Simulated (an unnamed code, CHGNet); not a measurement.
1T (CdI2-type) HfSe₂, lattice parameter a

Reference value: 3.748 Å (measured, temperature not stated, no zero-point or thermal correction; as tabulated in Björkman (2014), arXiv:1406.2436).

| level (code) | value (Å) |
|---|---|
| CHGNet 0.3.0 | 3.775 |
| LDA (unnamed code) | … |
| PBE (unnamed code) | 3.773 |
| PBEsol (unnamed code) | … |
| r²SCAN (unnamed code) | 3.773 |
| r²SCAN+SOC (unnamed code) | 3.770 |
| HSE06 (unnamed code) | 3.770 |
| PBE0 (unnamed code) | 3.770 |
| r²SCAN0 (unnamed code) | 3.773 |

**Question.** Some entries are withheld; supply them.

**Answer.** 
- LDA (unnamed code), value (Å): 3.666
- PBEsol (unnamed code), value (Å): 3.704

Differences against the reference: CHGNet 0.3.0 +0.72 %, LDA -2.19 %, PBE +0.67 %, PBEsol -1.17 %, r²SCAN +0.67 %, r²SCAN+SOC +0.59 %, HSE06 +0.59 %, PBE0 +0.59 %, r²SCAN0 +0.67 %.

The reference's temperature isn't stated, so close values are not ranked against it. Off by more than 1.25 %, or 1.75 % on the side where a correction would as a rule narrow the miss (bounds picked here): LDA (-2.19 %).

The measured value isn't corrected to a static lattice, so vibrations enter the comparison.  Density-functional levels without +SOC have no spin–orbit coupling. LDA: LDA has no dispersion term either, though it tends to give short spacings of layers, chains or molecules. All levels but LDA and PBEsol: for this layered solid the relaxed cell lies over 5 % above the published volume, where the minimum can be shallow. PBE, PBEsol, r²SCAN, r²SCAN+SOC, HSE06, PBE0, r²SCAN0: the cell comes from a level without a dispersion term, which matters for the spacing of layers, chains or molecules. Cutoffs and k meshes differ between the levels. The unnamed code's density-functional and Hartree–Fock values are scalar-relativistic unless marked +SOC, with PAW data made under PBE.

Machine-learned potentials (CHGNet 0.3.0) are trained on DFT data: a solid inside that data is no test of them.

Differences are worked out from the printed values.
